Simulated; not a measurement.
InSb:
```
InSb
1.0
    0.00000     3.31767     3.31767
    3.31767     0.00000     3.31767
    3.31767     3.31767     0.00000
In Sb
1 1
Direct
  0.00000   0.00000   0.00000
  0.75000   0.75000   0.75000
```

Relaxed with PBE. Special points in fractions of this cell's reciprocal vectors: Γ (0.000, 0.000, 0.000); X (0.500, 0.000, 0.500); U (0.625, 0.250, 0.625); K (0.375, 0.375, 0.750); L (0.500, 0.500, 0.500); W (0.500, 0.250, 0.750).

Problem. List the band energies nearest the Fermi level at these points for plane-wave PAW PBE.

Solution. In eV from the Fermi level; about four levels below and three above (degenerate sets whole), none deeper than 8.9 eV; points with the same levels are listed once.

```tsv
k	below	above
Γ	-0.61 -0.02 -0.02 -0.02	2.96 2.96 2.96
X	-8.59 -5.63 -2.05 -2.05	1.35 1.46 7.73 7.73
U	-8.62 -5.51 -2.82 -1.73	1.64 3.58 6.01
L	-5.31 -0.92 -0.92	0.41 3.79 3.79
W	-8.56 -5.53 -2.59 -2.45	3.24 3.97 4.08
```

Space group F-43m (zinc blende). The PBE relaxation kept the symmetry of its start. The measured gap is 0.26 eV (E0, Γ; static lattice; as given in arXiv:2302.06325), which this level misses. The Fermi level of a semimetal is unsure by some 0.05 eV on such meshes. Spin–orbit coupling is left out wherever it is not named.

Potentials: the earlier of the program's two PAW sets.
